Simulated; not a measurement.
**Rutile PbO₂: how far can PBE be trusted?**

Programs: an electronic-structure code.

```json
[
 {"property": "lattice constant a (Å)", "PBE": "5.082", "LDA": "4.937", "PBEsol": "4.998", "r²SCAN": "4.986", "reference": "4.958*", "PBE less reference": "+2.50 %"},
 {"property": "c axis length (Å)", "PBE": "3.443", "LDA": "3.391", "PBEsol": "3.412", "r²SCAN": "3.405", "reference": "3.388*", "PBE less reference": "+1.62 %"},
 {"property": "bulk modulus (GPa)", "PBE": "106", "LDA": "140", "PBEsol": "125", "r²SCAN": "134", "reference": "–", "PBE less reference": "–"},
 {"property": "cohesive energy (eV/atom)", "PBE": "3.86", "LDA": "4.90", "PBEsol": "4.25", "r²SCAN": "3.80", "reference": "3.37 ± 0.03", "PBE less reference": "not scored"},
 {"property": "band gap (eV), at the measured cell, all with SOC", "PBE": "0.02", "LDA": "0.01", "PBEsol": "0.02", "r²SCAN": "0.03", "reference": "–", "PBE less reference": "–"},
 {"property": "enthalpy of formation (eV/atom)", "PBE": "-0.791", "LDA": "-1.104", "PBEsol": "-0.874", "r²SCAN": "-0.963", "reference": "-0.948*", "PBE less reference": "+0.157 eV/atom"},
 {"property": "Γ–Γ gap (eV), at the measured cell, all with SOC", "PBE": "0.53", "LDA": "0.59", "PBEsol": "0.56", "r²SCAN": "0.36", "reference": "–", "PBE less reference": "–"}
]
```

PBE is well off the measurement for the lattice constant a (+2.50 %); lattice parameter c (+1.62 %); formation enthalpy (+0.157 eV/atom, without spin–orbit coupling). Where no measured value is used, PBE differs from r²SCAN by -21 % in the bulk modulus.

A star marks values at room or unstated temperature without corrections; heat and zero-point motion as a rule enlarge cells and lower moduli and gaps.

Called well off clearly beyond 0.120 eV/atom for the formation enthalpy (bounds picked here from the quality of each reference); the lattice constant a is called against an uncorrected reference, since a correction would as a rule widen the miss or is far smaller; the lattice parameter c is called against an uncorrected reference, since a correction would as a rule widen the miss or is far smaller.

Not scored: cohesive energy (spin–orbit coupling left out). The formation enthalpies leave it out too. It lowers lead metal, with its partly filled 6p bands, more than PbO₂, so it would make them less negative. PBE's miss would grow, and the order of the other functionals against the measurement could change.

The references are measured values: lattice constant a room temperature, lattice parameter c room temperature, cohesive energy derived from tabulated measurements, formation enthalpy room temperature.

Unless a row names a cell, each level is at its own relaxed cell.

Density-functional gaps are differences of (generalised) Kohn–Sham levels. The band gaps of 0.01 to 0.03 eV are read on a finite k-mesh and can't be told from zero, so all four functionals make the crystal gapless or nearly so, and their order means nothing. The bands come closest away from Γ, so the Γ–Γ gap is only a spacing of levels at that point, not the gap of the material. The bands are inverted there: the antibonding Pb s–O p level lies below the top of the O p bands, so a larger spacing means a deeper overlap of the bands, not a wider gap.

The program's density-functional and Hartree–Fock values are scalar-relativistic unless marked +SOC, with PAW data made under PBE.

References as tabulated in Hiroi (2015), arXiv:1503.02262; the CRC Handbook; Friedrich et al. (2018), arXiv:1811.08952.
